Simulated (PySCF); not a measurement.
For diamond, Hartree–Fock in PySCF (GTH pseudopotentials, Gaussian basis) gives:

| Property | Value |
|---|---|
| lattice parameter a | 3.550 Å |
| bulk modulus B0 | 501 GPa |
| cohesive energy | 5.36 eV/atom |

Question: What does CCSD(T) (GTH pseudopotentials, Gaussian basis; PySCF) give for the same quantities?

Answer: 
- lattice constant a: 3.552 Å (hardly moves)
- bulk modulus: 450 GPa (falls by 10 %)
- cohesive energy: 7.69 eV/atom (increases by 2.33 eV/atom)

For comparison: lattice constant a 3.553 Å (measured, static lattice: zero-point anharmonic expansion removed, our sources range from 3.543 to 3.555; as tabulated in Mejia-Rodriguez and Trickey (2018), arXiv:1807.09216); bulk modulus 455 GPa (measured, 0 K value with the zero-point phonon effect removed; as tabulated in Mejia-Rodriguez and Trickey (2018), arXiv:1807.09216); cohesive energy 7.55 eV/atom (measured, static lattice: zero-point vibration energy added; as tabulated in Mejia-Rodriguez and Trickey (2018), arXiv:1807.09216).

Changes are worked out from the printed values. Both levels are composites over k-meshes and basis sets with an all-electron correction, and CCSD(T) uses local natural orbitals. Their numerical uncertainty is at least 0.02 Å, 3 % and 0.04 eV/atom (0.12 eV/atom for CCSD(T)), so the small gaps between CCSD(T) and measurement here are not clearly the method's own.

Unless a cell is named, each level is at its own relaxed cell (Hartree–Fock 5.59, CCSD(T) 5.60 Å³/atom).
